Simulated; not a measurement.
## Computed properties of In

In:
```
In
1.0
   -1.66621     1.66621     2.21620
    1.66621    -1.66621     2.21620
    1.66621     1.66621    -2.21620
In
1
Cartesian
  0.00000   0.00000   0.00000
```

Space group I4/mmm (No. 139), body-centred tetragonal; conventional cell a = b = 3.3324 Å, c = 4.4324 Å, α = β = γ = 90.00°.

Method: LDA (plane waves, PAW). The cell and atoms are relaxed at this level. Other levels are named where they apply.

### Cell and energy

```json
{
  "volume_per_atom": "24.61 Å³",
  "density": "7.75 g/cm³"
}
```

### Electronic structure

```json
{
 "electronic_character": "metallic (no gap)",
 "Density of states at the Fermi level": "0.42 states/eV per atom (mean over ±0.08 eV)"
}
```

Measured values beside these (the calculation is for a static lattice, so differences also hold thermal and zero-point effects unless the basis says static lattice):

| quantity | measured | LDA | basis and source |
|---|---|---|---|
| V (Å³/atom) | 25.70 | 24.61 | static lattice; 0 K; as given in K. Lejaeghere, V. Van Speybroeck, G. Van Oost et al., Critical reviews in solid state and materials sciences (2013), arXiv:1204.2733 |

Its axis ratio c/a = 1.33 departs by over 6 % from that of the usual cell of this phase: another minimum, or an error of the functional. Symmetry was held in the LDA relaxation; whether a distortion lowers the energy is not shown. Axis ratios of metals converge slowly with the k-mesh, so a and c are less sure than the volume. Scalar-relativistic: spin–orbit coupling is off unless named, which matters more the heavier the elements.

Potentials: the earlier of the program's two PAW sets. The files were generated under PBE; for other functionals the program regenerates the frozen cores, and for LDA and PBEsol the local potential too.
